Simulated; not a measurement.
InSb:
```cif
data_InSb
_chemical_formula_sum 'Sb1 In1'
_space_group_name_H-M_alt 'P 1'
_space_group_IT_number 1
_cell_length_a 4.56067
_cell_length_b 4.56067
_cell_length_c 4.56067
_cell_angle_alpha 60.000
_cell_angle_beta 60.000
_cell_angle_gamma 60.000
loop_
_space_group_symop_operation_xyz
  'x, y, z'
loop_
_atom_site_label
_atom_site_type_symbol
_atom_site_fract_x
_atom_site_fract_y
_atom_site_fract_z
_atom_site_occupancy
Sb1 Sb 0.75000 0.75000 0.75000 1
In1 In 0.00000 0.00000 0.00000 1
```

Relaxed with LDA.

Decompose the optical modes at the zone centre into irreducible representations, and say which are infrared and Raman allowed.

Point group -43m: Γ_opt = T2. Infrared: T2. Raman: T2.

Assign frequencies (DFPT, LDA (plane waves, PAW)).

T2 178 cm⁻¹.

Space group F-43m (zinc blende). Symmetry was held in the LDA relaxation; phonons on a q-mesh show no instability. The measured gap is 0.26 eV (E0, Γ; static lattice; as given in arXiv:2302.06325), which this level misses. As this level gives no gap, phonon frequencies hold no LO–TO term and depend on the k-mesh and smearing (Fermi–Dirac, 0.1 eV here). Spin–orbit coupling is left out wherever it is not named.

Potentials: the later of the program's two PAW sets.
